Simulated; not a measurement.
System: fcc Ni. Method: PBEsol (PAW).

Settings: plane-wave cutoff 520 eV, 26×26×26 k mesh, Fermi–Dirac smearing 0.05 eV, spin-polarised with parallel moments, scalar-relativistic PAW data made under PBE.

Results at a series of volumes:

| V (Å³/atom) | E − E_lowest (meV/atom) | P (GPa) |
|---|---|---|
| 9.758 | 30.25 | 16.52 |
| 9.965 | 12.92 | 10.35 |
| 10.173 | 3.11 | 4.88 |
| 10.381 | 0.00 | 0.02 |
| 10.588 | 2.82 | -4.30 |
| 10.796 | 10.93 | -8.14 |
| 11.003 | 23.73 | -11.55 |

### Question
Estimate the bulk modulus from the pressures at 10.173 and 10.588 Å³/atom, and compare it with a fit to all energies.

### Answer
B = −V dP/dV. Between V = 10.173 and 10.588 Å³/atom, dP/dV = (-4.30 − (4.88))/(10.588 − 10.173) = -22.1 GPa per Å³/atom; at the midpoint 10.380 Å³/atom this gives B ≈ 230 GPa. The third-order Birch–Murnaghan fit gives V0 = 10.382 Å³/atom, B0 = 229 GPa, B′ = 4.9, which lies within 1 % of that estimate.

Measured, for comparison: bulk modulus 192 GPa (0 K value with the zero-point phonon effect removed, sources range from 186 to 195; as tabulated in Mejia-Rodriguez and Trickey (2018), arXiv:1807.09216); equilibrium volume per atom 10.79 Å³/atom (static lattice: zero-point anharmonic expansion removed; as tabulated in Mejia-Rodriguez and Trickey (2018), arXiv:1807.09216). Computed less measured: bulk modulus +19 % (+17 % to +23 % over the range), equilibrium volume per atom -3.8 %.

The computed numbers hold no vibrational or temperature effects.
